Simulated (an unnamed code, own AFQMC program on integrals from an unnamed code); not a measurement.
**AlPH (doublet): quantum Monte Carlo beside coupled cluster at angle P2–Al1–H3 = 72.3°, cc-pVDZ**

How near does AFQMC come to the top of the ladder for AlPH (doublet)?

The runs use the unnamed code, Gaussian basis, and an in-house AFQMC program on its integrals; all values are calculated; cc-pVDZ, frozen cores.

The runs, in order: PBE (unrestricted); r2SCAN (unrestricted); PBE0 (unrestricted); B3LYP (unrestricted); wB97M-V (unrestricted); B2PLYP (unrestricted); CCSD(T) on UHF; CCSDT(Q) on UHF; Phaseless AFQMC, CISD trial on UHF; CCSD(T) on ROHF; CCSDT(Q) on ROHF; Phaseless AFQMC, CISD trial on ROHF.

6 further runs of the same task are left out: 6 that didn't finish. Runs told in other sessions of the task aren't counted.

## 1. The system

The geometry derives from a PBE0/def2-TZVP stationary point (not a proven minimum). One angle is set to the value named; bond lengths are kept.

3 atoms, charge 0, spin multiplicity 2.

Atoms are counted from 1 here; the program's logs count them from 0.

Bond lengths: Al1–P2 2.144 Å, Al1–H3 1.581 Å. Angles: P2–Al1–H3 72.3°.

## 2. PBE (unrestricted)

in.yaml

```yaml
crystal:
  periodic: [false, false, false]
  atoms:
    - {symbol: Al, position_ang: [-0.931338, 0.000000, 0.648495]}
    - {symbol: P, position_ang: [0.800051, 0.000000, -0.616371]}
    - {symbol: H, position_ang: [0.345604, 0.000000, 1.581365]}
basis:
  gaussian: {orbitals: cc-pVDZ}
magnetization: {spin_polarized: true, initial_magnetization: 1}
hamiltonian: {xc: {name: PBE}}
output: {orbitals: {seedname: orbitals}}
```

The run is started by

```bash
dft run in.yaml --threads 1 --pin off --events-out ev --progress --plain --max-ram 1382MiB
```

Standard output:

```text
Functional definition: PBE
  name "PBE"
  cite "Perdew, Burke & Ernzerhof, Phys. Rev. Lett. 77, 3865 (1996) doi:10.1103/PhysRevLett.77.3865"
  parent pbe
  parameter kappa = 0.804
  parameter beta = 0.06672455060314922
  exchange = pbe_x(kappa = kappa, mu = beta*pi^2/3)
  correlation = pbe_c(beta = beta)
416 factors; integrals over basis functions are off by at most 1.3e-3 eV
mean field evaluation 1: about -15887.3288 eV, gradient 1.8e1 eV
mean field evaluation 2: about -15852.7107 eV, gradient 5.5e1 eV
mean field evaluation 4: about -15890.0488 eV, gradient 9.2e0 eV
mean field evaluation 8: about -15890.8509 eV, gradient 2.5e-1 eV
mean field evaluation 16: about -15890.8522 eV, gradient 1.0e-4 eV
mean field evaluation 32: about -15890.4474 eV, gradient 2.2e-2 eV
mean field evaluation 64: about -15889.6561 eV, gradient 9.9e-6 eV
mean field evaluation 96: about -15890.7383 eV, gradient 1.4e0 eV
mean field -15890.85220862 eV, -583.9780474602 hartree, gradient 1.6e-5 eV, S^2 0.765891; 11 other end points of the search recorded, 0 dependent functions left out
reference -15890.85223809 eV, -583.9780485433 hartree; 15, 14 occupied and 26, 27 virtual orbitals, 416 factors
Total energy: -15890.85223809 eV, -583.9780485433 hartree
```

Run time: 13 s. Hardware: 1 thread of AMD EPYC, shared host.

From the report: ⟨S²⟩ of the determinant 0.766 (pure doublet: 0.75).

## 3. r2SCAN (unrestricted)

in.yaml: that of step 2 with these lines changed.

```diff
@@ -9,3 +9,2 @@
 magnetization: {spin_polarized: true, initial_magnetization: 1}
-hamiltonian: {xc: {name: PBE}}
-output: {orbitals: {seedname: orbitals}}
+hamiltonian: {xc: {name: r2SCAN}}
```

Same command.

Standard output, shortened:

```text
Functional definition: r2SCAN
  name "r2SCAN"
  cite "Furness, Kaplan, Ning, Perdew & Sun, J. Phys. Chem. Lett. 11, 8208 (2020) doi:10.1021/acs.jpclett.0c02405"
  cite "Furness, Kaplan, Ning, Perdew & Sun, J. Phys. Chem. Lett. 11, 9248 (2020) doi:10.1021/acs.jpclett.0c03077"
  parent r2scan
[...]
416 factors; integrals over basis functions are off by at most 1.3e-3 eV
[...]
mean field -15897.30476705 eV, -584.2151746090 hartree, gradient 8.0e-6 eV, S^2 0.805695; 14 other end points of the search recorded, 0 dependent functions left out
reference -15897.30477844 eV, -584.2151750274 hartree; 15, 14 occupied and 26, 27 virtual orbitals, 416 factors
Total energy: -15897.30477844 eV, -584.2151750274 hartree
```

Run time: 33 s. Hardware: 1 thread of AMD EPYC, shared host.

From the report: ⟨S²⟩ of the determinant 0.806 (pure doublet: 0.75).

## 4. PBE0 (unrestricted)

in.yaml: that of step 3 with these lines changed.

```diff
@@ -9,2 +9,3 @@
 magnetization: {spin_polarized: true, initial_magnetization: 1}
-hamiltonian: {xc: {name: r2SCAN}}
+hamiltonian: {xc: {name: PBE0}}
+output: {orbitals: {seedname: orbitals}}
```

Launched as before.

Standard output, shortened:

```text
Functional definition: PBE0
  name "PBE0"
  cite "Adamo & Barone, J. Chem. Phys. 110, 6158 (1999) doi:10.1063/1.478522"
  cite "Perdew, Burke & Ernzerhof, Phys. Rev. Lett. 77, 3865 (1996) doi:10.1103/PhysRevLett.77.3865"
  parent pbe
[...]
416 factors; integrals over basis functions are off by at most 1.3e-3 eV
[...]
mean field -15892.10822522 eV, -584.0242052191 hartree, gradient 9.1e-6 eV, S^2 0.800528; 4 other end points of the search recorded, 0 dependent functions left out
reference -15892.10824732 eV, -584.0242060312 hartree; 15, 14 occupied and 26, 27 virtual orbitals, 416 factors
Total energy: -15892.10824732 eV, -584.0242060312 hartree
```

Run time: 6.5 s. Hardware: 1 thread of AMD EPYC, shared host.

From the report: ⟨S²⟩ of the determinant 0.801 (pure doublet: 0.75).

## 5. B3LYP (unrestricted)

in.yaml: that of step 4 with these lines changed.

```diff
@@ -9,3 +9,2 @@
 magnetization: {spin_polarized: true, initial_magnetization: 1}
-hamiltonian: {xc: {name: PBE0}}
-output: {orbitals: {seedname: orbitals}}
+hamiltonian: {xc: {name: B3LYP}}
```

The command is unchanged.

Standard output, shortened:

```text
Functional definition: B3LYP
  name "B3LYP"
  cite "Stephens, Devlin, Chabalowski & Frisch, J. Phys. Chem. 98, 11623 (1994) doi:10.1021/j100096a001"
  cite "Becke, Phys. Rev. A 38, 3098 (1988) doi:10.1103/PhysRevA.38.3098"
  cite "Lee, Yang & Parr, Phys. Rev. B 37, 785 (1988) doi:10.1103/PhysRevB.37.785"
  cite "Vosko, Wilk & Nusair, Can. J. Phys. 58, 1200 (1980) doi:10.1139/p80-159"
[...]
416 factors; integrals over basis functions are off by at most 1.3e-3 eV
[...]
mean field -15899.82278525 eV, -584.3077100710 hartree, gradient 4.4e-6 eV, S^2 0.777126; 4 other end points of the search recorded, 0 dependent functions left out
reference -15899.82297674 eV, -584.3077171083 hartree; 15, 14 occupied and 26, 27 virtual orbitals, 416 factors
Total energy: -15899.82297674 eV, -584.3077171083 hartree
```

It took 6.5 s on 1 thread of AMD EPYC, shared host.

From the report: ⟨S²⟩ of the determinant 0.777 (pure doublet: 0.75).

## 6. wB97M-V (unrestricted)

in.yaml: that of step 5 with these lines changed.

```diff
@@ -9,2 +9,3 @@
 magnetization: {spin_polarized: true, initial_magnetization: 1}
-hamiltonian: {xc: {name: B3LYP}}
+hamiltonian: {xc: {name: wB97M-V}}
+output: {orbitals: {seedname: orbitals}}
```

Same command.

Standard output, shortened:

```text
Functional definition: wB97M-V
  name "wB97M-V"
  cite "Mardirossian & Head-Gordon, J. Chem. Phys. 144, 214110 (2016) doi:10.1063/1.4952647"
  cite "Becke, J. Chem. Phys. 107, 8554 (1997) doi:10.1063/1.475007"
  cite "Vydrov & Van Voorhis, J. Chem. Phys. 133, 244103 (2010) doi:10.1063/1.3521275"
  # Of w^i u^j: cxij and so on, Table III.
[...]
  gx(w, u) = 1 - cx + cx01*u + cx10*w
  gss(w, u) = css00 + css04*u^4 + css10*w + css20*w^2 + css43*w^4*u^3
  gos(w, u) = cos00 + cos10*w + (cos20 + cos21*u)*w^2 + (cos60 + cos61*u)*w^6
[...]
      + integral(e_c_pw_mod_opposite_spin*gos(b97_w_opposite, b97_u_opposite)) + vv10(b, c)
416 factors; integrals over basis functions are off by at most 1.3e-3 eV
137 factors; integrals over basis functions are off by at most 7.8e-6 eV
[...]
mean field -15897.59849912 eV, -584.2259690635 hartree, gradient 1.4e-5 eV, S^2 0.775265; 5 other end points of the search recorded, 0 dependent functions left out
reference -15897.59853318 eV, -584.2259703151 hartree; 15, 14 occupied and 26, 27 virtual orbitals, 416 factors
Total energy: -15897.59853318 eV, -584.2259703151 hartree
```

It took 22 s on 1 thread of AMD EPYC, shared host.

From the report: ⟨S²⟩ of the determinant 0.775 (pure doublet: 0.75).

## 7. B2PLYP (unrestricted)

in.yaml: that of step 6 with these lines changed.

```diff
@@ -9,3 +9,3 @@
 magnetization: {spin_polarized: true, initial_magnetization: 1}
-hamiltonian: {xc: {name: wB97M-V}}
-output: {orbitals: {seedname: orbitals}}
+hamiltonian: {xc: {name: B2PLYP}}
+correlation: {electrons: outside_noble_gas}
```

The command is unchanged.

Standard output, shortened:

```text
Functional definition: B2PLYP
  name "B2PLYP"
  cite "Grimme, J. Chem. Phys. 124, 034108 (2006) doi:10.1063/1.2148954"
  cite "Becke, Phys. Rev. A 38, 3098 (1988) doi:10.1103/PhysRevA.38.3098"
  cite "Lee, Yang & Parr, Phys. Rev. B 37, 785 (1988) doi:10.1103/PhysRevB.37.785"
[...]
416 factors; integrals over basis functions are off by at most 1.3e-3 eV
[...]
mean field -15890.29657447 eV, -583.9576282818 hartree, gradient 5.3e-6 eV, S^2 0.991830; 9 other end points of the search recorded, 0 dependent functions left out
10 core orbitals not correlated: weight in the atoms' cores, before any rotation towards them, 1.000 or more for the frozen orbitals, at most 0.000 for the correlated occupied ones
reference -15890.29669605 eV, -583.9576327498 hartree; 5, 4 occupied and 26, 27 virtual orbitals, 416 factors
second order -5.41499440 eV of doubles, -0.00000000 eV of singles
Total energy: -15891.75874454 eV, -584.0113620407 hartree
```

Run time: 12 s. Hardware: 1 thread of AMD EPYC, shared host.

From the report: ⟨S²⟩ of the determinant 0.992 (pure doublet: 0.75).

## 8. CCSD(T) on UHF

in.yaml: that of step 7 with these lines changed.

```diff
@@ -9,3 +9,2 @@
 magnetization: {spin_polarized: true, initial_magnetization: 1}
-hamiltonian: {xc: {name: B2PLYP}}
-correlation: {electrons: outside_noble_gas}
+correlation: {method: ccsd_t, electrons: outside_noble_gas, hamiltonian_folder: ham}
```

The command is unchanged.

Standard output, shortened:

```text
Functional definition: HF
  name "HF"
  cite "Fock, Z. Phys. 61, 126 (1930) doi:10.1007/BF01340294"
  parent pbe
[...]
416 factors; integrals over basis functions are off by at most 1.3e-3 eV
[...]
mean field -15868.10489042 eV, -583.1420989352 hartree, gradient 2.1e-6 eV, S^2 1.644115; 24 other end points of the search recorded, 0 dependent functions left out
determinant -15868.10489042 eV, -583.1420989352 hartree, with singles and doubles -15872.54814900 eV, -583.3053856763 hartree
determinant -15868.04592597 eV, -583.1399320315 hartree, with singles and doubles -15872.79626873 eV, -583.3145039080 hartree
determinant -15867.95873405 eV, -583.1367277876 hartree, with singles and doubles -15872.88509359 eV, -583.3177681616 hartree
determinant -15867.77618608 eV, -583.1300192735 hartree, with singles and doubles -15872.35449645 eV, -583.2982690762 hartree
[...]
determinant -15868.04592597 eV, -583.1399320315 hartree, with singles and doubles -15872.88859481 eV, -583.3178968291 hartree
determinant -15867.95873405 eV, -583.1367277876 hartree, with singles and doubles -15872.90339047 eV, -583.3184405594 hartree
determinant -15867.77618608 eV, -583.1300192735 hartree, with singles and doubles -15872.42571733 eV, -583.3008863954 hartree
determinant -15867.38422950 eV, -583.1156151348 hartree, with singles and doubles -15872.69054794 eV, -583.3106187409 hartree
[...]
10 core orbitals not correlated: weight in the atoms' cores, before any rotation towards them, 1.000 or more for the frozen orbitals, at most 0.000 for the correlated occupied ones
reference -15867.95873405 eV, -583.1367277876 hartree; 5, 4 occupied and 26, 27 virtual orbitals, 416 factors
second order -3.88848069 eV of doubles, -0.00000000 eV of singles
cycle   1  -4.94465590 eV  change    5.2e-7 eV  update   3.9e-6
perturbative correction -0.27339658 eV, -0.0100471389 hartree
Total energy: -15873.17678653 eV, -583.3284876792 hartree
```

It took 29 s on 1 thread of AMD EPYC, shared host.

From the report: ⟨S²⟩ of the determinant 1.054 (pure doublet: 0.75); correlation -5.2181 eV; T1 0.071; largest double amplitude 0.09.

This run also writes the integrals to the folder ham.

## 9. CCSDT(Q) on UHF

in.yaml: that of step 8 with these lines changed.

```diff
@@ -9,2 +9,2 @@
 magnetization: {spin_polarized: true, initial_magnetization: 1}
-correlation: {method: ccsd_t, electrons: outside_noble_gas, hamiltonian_folder: ham}
+correlation: {method: ccsdt_q, electrons: outside_noble_gas}
```

Launched as before.

Standard output, shortened:

```text
Functional definition: HF
  name "HF"
  cite "Fock, Z. Phys. 61, 126 (1930) doi:10.1007/BF01340294"
  parent pbe
[...]
784 factors; integrals over basis functions are off by at most 1.9e-7 eV
[...]
mean field -15868.10496939 eV, -583.1421018372 hartree, gradient 2.4e-6 eV, S^2 1.644118; 24 other end points of the search recorded, 0 dependent functions left out
determinant -15868.10496939 eV, -583.1421018372 hartree, with singles and doubles -15872.54822665 eV, -583.3053885298 hartree
determinant -15868.04601016 eV, -583.1399351255 hartree, with singles and doubles -15872.79634877 eV, -583.3145068494 hartree
determinant -15867.95881562 eV, -583.1367307853 hartree, with singles and doubles -15872.88517305 eV, -583.3177710815 hartree
determinant -15867.77626645 eV, -583.1300222271 hartree, with singles and doubles -15872.35457448 eV, -583.2982719437 hartree
[...]
determinant -15867.95881562 eV, -583.1367307853 hartree, with singles and doubles -15872.90346952 eV, -583.3184434644 hartree
determinant -15867.77626645 eV, -583.1300222271 hartree, with singles and doubles -15872.42579557 eV, -583.3008892704 hartree
determinant -15867.38430515 eV, -583.1156179147 hartree, with singles and doubles -15872.69062475 eV, -583.3106215633 hartree
10 core orbitals not correlated: weight in the atoms' cores, before any rotation towards them, 1.000 or more for the frozen orbitals, at most 0.000 for the correlated occupied ones
reference -15867.95881562 eV, -583.1367307853 hartree; 5, 4 occupied and 26, 27 virtual orbitals, 784 factors
second order -3.88850273 eV of doubles, -0.00000000 eV of singles
cycle   1  -4.43950533 eV  change   -5.5e-1 eV  update   1.1e-1
[...]
cycle  32  -5.29093272 eV  change   -4.0e-7 eV  update   2.4e-7
perturbative correction -0.03557288 eV, -0.0013072791 hartree
Total energy: -15873.28532122 eV, -583.3324762557 hartree
```

Wall time 64 s (1 thread of AMD EPYC, shared host).

From the report: ⟨S²⟩ of the determinant 1.054 (pure doublet: 0.75); correlation -5.3265 eV; T1 0.084; largest double amplitude 0.12.

(Continued in part 2 of 2.)
